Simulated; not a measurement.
Magnetic moment of antiferromagnetic (type II) rock-salt NiO: levels of theory against measurement

Reference value: 1.64 μB (measured, temperature not stated, site moment of the metal atom, antiferromagnet; as tabulated in Liu et al. (2019), arXiv:1902.05025).

| level (code) | value (μB) | cell (Å³/atom) |
|---|---|---|
| LDA | 1.14 | 8.37 |
| BLYP | 1.35 | 9.06 |
| PBE | 1.37 | 9.21 |
| PBE-D3(BJ) | 1.36 | 9.06 |
| PBE-D4 | 1.36 | 9.01 |
| PBE+U (ortho-atomic projectors, U_eff 6.2 eV on Ni) | ? | 9.63 |
| r²SCAN | ? | 9.02 |
| r²SCAN0 | 1.72 | 8.99 |
| Hartree–Fock | ? | 9.62 |

Task: Fill in the missing entries.

Result: 
- PBE+U (ortho-atomic projectors), value (μB): 1.68
- r²SCAN, value (μB): 1.57
- Hartree–Fock, value (μB): 1.88

Differences against the reference: LDA -0.50 μB, BLYP -0.29 μB, PBE -0.27 μB, PBE-D3(BJ) -0.28 μB, PBE-D4 -0.28 μB, PBE+U (ortho-atomic projectors) +0.04 μB, r²SCAN -0.07 μB, r²SCAN0 +0.08 μB, Hartree–Fock +0.24 μB.

Other neutron measurements of NiO give clearly larger moments than this reference, and the computed spin moments leave out the orbital part, so these differences can't settle which level is nearest. LDA gives the smallest moment and Hartree–Fock the largest.

Computed moments are spin moments: for ferromagnetic elements the cell's total per atom, else within a sphere about the site; measured ones can hold an orbital part. Other magnetic orders were not compared. Spin-polarised runs: LDA (opposed moments), BLYP (opposed moments), PBE (opposed moments), PBE-D3(BJ) (opposed moments), PBE-D4 (opposed moments), PBE+U (ortho-atomic projectors) (opposed moments), r²SCAN (opposed moments), r²SCAN0 (opposed moments), Hartree–Fock (opposed moments). PBE+U (ortho-atomic projectors): results with U depend on the projectors and the PAW data. PBE+U (ortho-atomic projectors) takes U_eff Ni 6.2 eV. Values are at the level's own relaxed cell; BLYP at the measured cell. In the relaxed PBE-D3(BJ) cell an interatomic distance lies near a switch of the dispersion term, which can move that cell. Cutoffs and k meshes differ between the levels. The program's density-functional and Hartree–Fock values are scalar-relativistic unless marked +SOC, with PAW data made under PBE.

Differences are worked out from the printed values.
